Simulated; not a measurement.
# N2 (singlet): correlated methods under varied settings

Aim: run N2 (singlet) at one geometry under a spread of methods and options, and see what each costs and gives.

The runs use an electronic-structure code, Gaussian basis; the settings change from run to run.

3 further runs of the same task are left out: 1 for a mislabelled method, 1 that didn't finish, 1 set aside as unsound or not needed.

## 1. What is computed

The geometry is a PBE0/def2-TZVP stationary point (not a proven minimum).

2 atoms, charge 0, spin multiplicity 1.

Atoms are counted from 1 here; the program's logs count them from 0.

Bond lengths: N1–N2 1.089 Å.

## 2. CCSD(T) on UHF/def2-SVP

in.yaml

```yaml
crystal:
  periodic: [false, false, false]
  atoms:
    - {symbol: N, position_ang: [0.000000, 0.000000, 0.000000]}
    - {symbol: N, position_ang: [0.000000, 0.000000, 1.089486]}
basis:
  gaussian: {orbitals: def2-SVP, point_charges: [{charge: -0.50, position_ang: [2.842, -0.003, -0.584]}]}
magnetization: {spin_polarized: true, initial_magnetization: 0}
correlation: {method: ccsd_t, electrons: outside_noble_gas, diis_vectors: 12}
output: {forces: true}
```

On the command line:

```bash
$ dft run in.yaml --threads 1 --pin off --events-out ev --progress --plain --max-ram 2176MiB
```

Output:

```text
Functional definition: HF
  name "HF"
  cite "Fock, Z. Phys. 61, 126 (1930) doi:10.1007/BF01340294"
  parent pbe
  exchange = exact_x
  correlation = 0
284 factors; integrals over basis functions are off by at most 1.1e-3 eV
mean field evaluation 1: about -2961.8377 eV, gradient 6.9e0 eV
mean field evaluation 2: about -2961.8433 eV, gradient 6.9e0 eV
mean field evaluation 4: about -2962.0910 eV, gradient 1.4e0 eV
mean field evaluation 8: about -2962.0985 eV, gradient 2.4e-6 eV
mean field evaluation 16: about -2961.7116 eV, gradient 2.2e0 eV
mean field -2962.09845932 eV, -108.8551105976 hartree, gradient 7.2e-6 eV, S^2 0.000000; 2 other end points of the search recorded, 0 dependent functions left out
2 core orbitals not correlated: weight in the atoms' cores, before any rotation towards them, 1.000 or more for the frozen orbitals, at most 0.000 for the correlated occupied ones
reference -2962.09845932 eV, -108.8551105976 hartree; 5, 5 occupied and 21, 21 virtual orbitals, 284 factors
second order -8.35791247 eV of doubles, -0.00000000 eV of singles
cycle   1  -8.05832551 eV  change    3.0e-1 eV  update   7.6e-2
cycle   2  -8.36429388 eV  change   -3.1e-1 eV  update   2.2e-2
cycle   3  -8.42263364 eV  change   -5.8e-2 eV  update   9.4e-3
cycle   4  -8.42745644 eV  change   -4.8e-3 eV  update   2.4e-3
cycle   5  -8.42720080 eV  change    2.6e-4 eV  update   4.3e-4
cycle   6  -8.42721265 eV  change   -1.2e-5 eV  update   1.2e-4
cycle   7  -8.42728375 eV  change   -7.1e-5 eV  update   3.4e-5
cycle   8  -8.42727785 eV  change    5.9e-6 eV  update   8.8e-6
cycle   9  -8.42727318 eV  change    4.7e-6 eV  update   3.0e-6
cycle  10  -8.42727465 eV  change   -1.5e-6 eV  update   1.2e-6
cycle  11  -8.42727462 eV  change    2.7e-8 eV  update   3.0e-7
perturbative correction -0.32351910 eV, -0.0118891075 hartree
the calculation of the forces begins
Total energy: -2970.84925304 eV, -109.1766963353 hartree
Atom 0 at     0.000000     0.000000     0.000000 Å, force    -0.028503     0.000030    -3.598983 eV/Å
Atom 1 at     0.000000     0.000000     1.089486 Å, force     0.077363    -0.000082     3.559285 eV/Å
Dipole moment:     0.043337    -0.000046    -0.034681 e Å
```

Wall time 0.57 s (1 thread of AMD EPYC 9R45, shared host).

From the report: ⟨S²⟩ of the determinant 0.000 (pure singlet: 0.00); correlation -8.7508 eV; T1 0.012; largest double amplitude 0.10.

## 3. CCSD(T)/def2-SVP

in.yaml

```yaml
crystal:
  periodic: [false, false, false]
  atoms:
    - {symbol: N, position_ang: [0.000000, 0.000000, 0.000000]}
    - {symbol: N, position_ang: [0.000000, 0.000000, 1.089486]}
basis:
  gaussian: {orbitals: def2-SVP}
magnetization: {spin_polarized: false}
hamiltonian: {xc: {name: B3LYP}}
correlation: {method: ccsd_t, electrons: outside_noble_gas}
scf: {omitted_lower_state_checks: [cluster_reference]}
output: {forces: true}
```

Same command.

Output:

```text
Functional definition: B3LYP
  name "B3LYP"
  cite "Stephens, Devlin, Chabalowski & Frisch, J. Phys. Chem. 98, 11623 (1994) doi:10.1021/j100096a001"
  cite "Becke, Phys. Rev. A 38, 3098 (1988) doi:10.1103/PhysRevA.38.3098"
  cite "Lee, Yang & Parr, Phys. Rev. B 37, 785 (1988) doi:10.1103/PhysRevB.37.785"
  cite "Vosko, Wilk & Nusair, Can. J. Phys. 58, 1200 (1980) doi:10.1139/p80-159"
  parameter a0 = 0.2
  parameter ax = 0.72
  parameter ac = 0.81
  exchange = (1 - a0 - ax)*slater_x + ax*b88_x + a0*exact_x
  correlation = (1 - ac)*vwn_rpa_c + ac*lyp_c
these checks for a lower state are left out or cut short: cluster_reference
284 factors; integrals over basis functions are off by at most 1.1e-3 eV
mean field evaluation 1: about -2977.2728 eV, gradient 1.7e1 eV
mean field evaluation 2: about -2977.2716 eV, gradient 1.7e1 eV
mean field evaluation 4: about -2977.9831 eV, gradient 2.5e-1 eV
mean field evaluation 8: about -2977.9831 eV, gradient 3.4e-5 eV
mean field -2977.98308915 eV, -109.4388599767 hartree, gradient 1.5e-6 eV, S^2 0.000000; 0 other end points of the search recorded, 0 dependent functions left out
2 core orbitals not correlated: weight in the atoms' cores, before any rotation towards them, 1.000 or more for the frozen orbitals, at most 0.000 for the correlated occupied ones
reference -2961.82822913 eV, -108.8451798214 hartree; 5, 5 occupied and 21, 21 virtual orbitals, 284 factors
second order -8.68614211 eV of doubles, -0.18583625 eV of singles
cycle   1  -8.19335189 eV  change    6.7e-1 eV  update   8.2e-2
cycle   2  -8.52455867 eV  change   -3.3e-1 eV  update   2.4e-2
cycle   3  -8.58591708 eV  change   -6.1e-2 eV  update   9.1e-3
cycle   4  -8.59527798 eV  change   -9.4e-3 eV  update   2.4e-3
cycle   5  -8.59530503 eV  change   -2.7e-5 eV  update   3.8e-4
cycle   6  -8.59542729 eV  change   -1.2e-4 eV  update   7.7e-5
cycle   7  -8.59547717 eV  change   -5.0e-5 eV  update   1.8e-5
cycle   8  -8.59546341 eV  change    1.4e-5 eV  update   4.1e-6
cycle   9  -8.59546284 eV  change    5.7e-7 eV  update   7.6e-7
perturbative correction -0.35482873 eV, -0.0130397152 hartree
the calculation of the forces begins
mean field evaluation 16: about -2977.9831 eV, gradient 1.5e-6 eV
Total energy: -2970.77852070 eV, -109.1740969697 hartree
Atom 0 at     0.000000     0.000000     0.000000 Å, force     0.000000    -0.000000    -3.591655 eV/Å
Atom 1 at     0.000000     0.000000     1.089486 Å, force     0.000000     0.000000     3.591655 eV/Å
Dipole moment:    -0.000000    -0.000000    -0.000000 e Å
Checks for a lower state left out: cluster_reference
```

Run time: 0.42 s. Hardware: 1 thread of AMD EPYC 9R45, shared host.

From the report: correlation -8.9503 eV; T1 0.005; largest double amplitude 0.10. The orbitals are Kohn-Sham ones, so correlation energy and T1 don't compare with those on Hartree-Fock orbitals.

## 4. MP2 on RHF/cc-pVDZ

in.yaml

```yaml
crystal:
  periodic: [false, false, false]
  atoms:
    - {symbol: N, position_ang: [0.000000, 0.000000, 0.000000]}
    - {symbol: N, position_ang: [0.000000, 0.000000, 1.089486]}
basis:
  gaussian: {orbitals: cc-pVDZ}
magnetization: {spin_polarized: false}
correlation: {method: mp2, electrons: all}
accuracy: high
output: {forces: true}
```

Launched as before.

Output:

```text
Functional definition: HF
  name "HF"
  cite "Fock, Z. Phys. 61, 126 (1930) doi:10.1007/BF01340294"
  parent pbe
  exchange = exact_x
  correlation = 0
541 factors; integrals over basis functions are off by at most 2.2e-9 eV
mean field evaluation 1: about -2964.5526 eV, gradient 9.8e0 eV
mean field evaluation 2: about -2964.5575 eV, gradient 9.8e0 eV
mean field evaluation 4: about -2964.8173 eV, gradient 3.4e-1 eV
mean field evaluation 8: about -2964.8176 eV, gradient 4.9e-5 eV
mean field -2964.81764459 eV, -108.9550388130 hartree, gradient 1.9e-8 eV, S^2 0.000000; 0 other end points of the search recorded, 0 dependent functions left out
reference -2964.81764459 eV, -108.9550388130 hartree; 7, 7 occupied and 21, 21 virtual orbitals, 541 factors
second order -8.38552915 eV of doubles, -0.00000000 eV of singles
the calculation of the forces begins
Total energy: -2973.20317374 eV, -109.2632013255 hartree
Atom 0 at     0.000000     0.000000     0.000000 Å, force    -0.000000    -0.000000    -5.720325 eV/Å
Atom 1 at     0.000000     0.000000     1.089486 Å, force     0.000000     0.000000     5.720325 eV/Å
Dipole moment:     0.000000     0.000000     0.000000 e Å
```

Run time: 0.21 s. Hardware: 1 thread of AMD EPYC 9R45, shared host.

## 5. MP2 on RHF/6-31G

Changes to in.yaml since step 4:

```diff
@@ -6,6 +6,5 @@
 basis:
-  gaussian: {orbitals: cc-pVDZ}
+  gaussian: {orbitals: 6-31G}
 magnetization: {spin_polarized: false}
+hamiltonian: {pseudopotentials: {relativity: scalar}}
 correlation: {method: mp2, electrons: all}
-accuracy: high
-output: {forces: true}
```

Launched as before.

Output:

```text
Functional definition: HF
  name "HF"
  cite "Fock, Z. Phys. 61, 126 (1930) doi:10.1007/BF01340294"
  parent pbe
  exchange = exact_x
  correlation = 0
268 factors; integrals over basis functions are off by at most 1.3e-4 eV
mean field evaluation 1: about -2963.7065 eV, gradient 8.7e0 eV
mean field evaluation 2: about -2963.7236 eV, gradient 8.8e0 eV
mean field evaluation 4: about -2963.9532 eV, gradient 2.5e-1 eV
mean field evaluation 8: about -2963.9531 eV, gradient 1.3e-6 eV
mean field -2963.95309344 eV, -108.9232671442 hartree, gradient 2.0e-6 eV, S^2 0.000000; 0 other end points of the search recorded, 0 dependent functions left out
reference -2963.95309344 eV, -108.9232671442 hartree; 7, 7 occupied and 11, 11 virtual orbitals, 268 factors
second order -6.42693072 eV of doubles, -0.00000000 eV of singles
Total energy: -2970.38002415 eV, -109.1594524917 hartree
Relativity: scalar
```

Wall time 0.09 s (1 thread of AMD EPYC 9R45, shared host).

## 6. CCSDT(Q) on RHF/aug-cc-pVDZ

Changes to in.yaml since step 5:

```diff
@@ -6,5 +6,5 @@
 basis:
-  gaussian: {orbitals: 6-31G}
+  gaussian: {orbitals: aug-cc-pVDZ}
 magnetization: {spin_polarized: false}
 hamiltonian: {pseudopotentials: {relativity: scalar}}
-correlation: {method: mp2, electrons: all}
+correlation: {method: ccsdt_q, electrons: outside_noble_gas}
```

Same command.

Output:

```text
Functional definition: HF
  name "HF"
  cite "Fock, Z. Phys. 61, 126 (1930) doi:10.1007/BF01340294"
  parent pbe
  exchange = exact_x
  correlation = 0
753 factors; integrals over basis functions are off by at most 2.4e-7 eV
mean field evaluation 1: about -2966.1868 eV, gradient 1.0e1 eV
mean field evaluation 2: about -2966.1929 eV, gradient 1.0e1 eV
mean field evaluation 4: about -2966.4980 eV, gradient 3.8e-1 eV
mean field evaluation 8: about -2966.4985 eV, gradient 2.7e-5 eV
mean field evaluation 16: about -2966.4985 eV, gradient 6.4e-7 eV
mean field -2966.49846995 eV, -109.0168080057 hartree, gradient 6.4e-7 eV, S^2 0.000000; 0 other end points of the search recorded, 0 dependent functions left out
2 core orbitals not correlated: weight in the atoms' cores, before any rotation towards them, 1.000 or more for the frozen orbitals, at most 0.000 for the correlated occupied ones
reference -2966.49846995 eV, -109.0168080057 hartree; 5, 5 occupied and 39, 39 virtual orbitals, 753 factors
second order -8.56655730 eV of doubles, -0.00000000 eV of singles
cycle   1  -8.28083040 eV  change    2.9e-1 eV  update   9.1e-2
cycle   2  -8.78020976 eV  change   -5.0e-1 eV  update   4.1e-2
cycle   3  -9.02862912 eV  change   -2.5e-1 eV  update   1.6e-2
cycle   4  -9.00557880 eV  change    2.3e-2 eV  update   3.9e-3
cycle   5  -9.00984656 eV  change   -4.3e-3 eV  update   1.9e-3
cycle   6  -9.01368901 eV  change   -3.8e-3 eV  update   5.9e-4
cycle   7  -9.01360615 eV  change    8.3e-5 eV  update   2.0e-4
cycle   8  -9.01348104 eV  change    1.3e-4 eV  update   5.7e-5
cycle   9  -9.01350324 eV  change   -2.2e-5 eV  update   2.1e-5
cycle  10  -9.01350626 eV  change   -3.0e-6 eV  update   6.6e-6
cycle  11  -9.01350747 eV  change   -1.2e-6 eV  update   2.7e-6
cycle  12  -9.01351161 eV  change   -4.1e-6 eV  update   8.3e-7
cycle  13  -9.01351317 eV  change   -1.6e-6 eV  update   2.6e-7
cycle  14  -9.01351339 eV  change   -2.1e-7 eV  update   9.1e-8
perturbative correction -0.04871809 eV, -0.0017903568 hartree
Total energy: -2975.56070142 eV, -109.3498388699 hartree
Relativity: scalar
```

Run time: 6 s. Hardware: 1 thread of AMD EPYC 9R45, shared host; peak memory 0.28 GiB.

From the report: correlation -9.0622 eV; T1 0.012; largest double amplitude 0.06.

## 7. The runs in one table

```
                                          level         correlated  functions  energy (eV)    time
CCSD(T) on UHF/def2-SVP (beside a point charge)  outside noble gas         28   -2970.8493  0.57 s
           CCSD(T)/def2-SVP (on B3LYP orbitals)  outside noble gas         28   -2970.7785  0.42 s
                             MP2 on RHF/cc-pVDZ                all         28   -2973.2032  0.21 s
              MP2 on RHF/6-31G (relativity set)                all         18   -2970.3800  0.09 s
   CCSDT(Q) on RHF/aug-cc-pVDZ (relativity set)  outside noble gas         46   -2975.5607     6 s
```

## 8. Summary of results

| quantity | value |
| --- | --- |
| runs | 5 |
| quickest | MP2 on RHF/6-31G (relativity set), 0.09 s |
| slowest | CCSDT(Q) on RHF/aug-cc-pVDZ (relativity set), 6 s |

Total energies in different bases, with other cores or another treatment of relativity can't be set against each other. CCSDT(Q) on RHF/aug-cc-pVDZ (relativity set) took 67 times as long as MP2 on RHF/6-31G (relativity set); the jobs differ in more than the method.
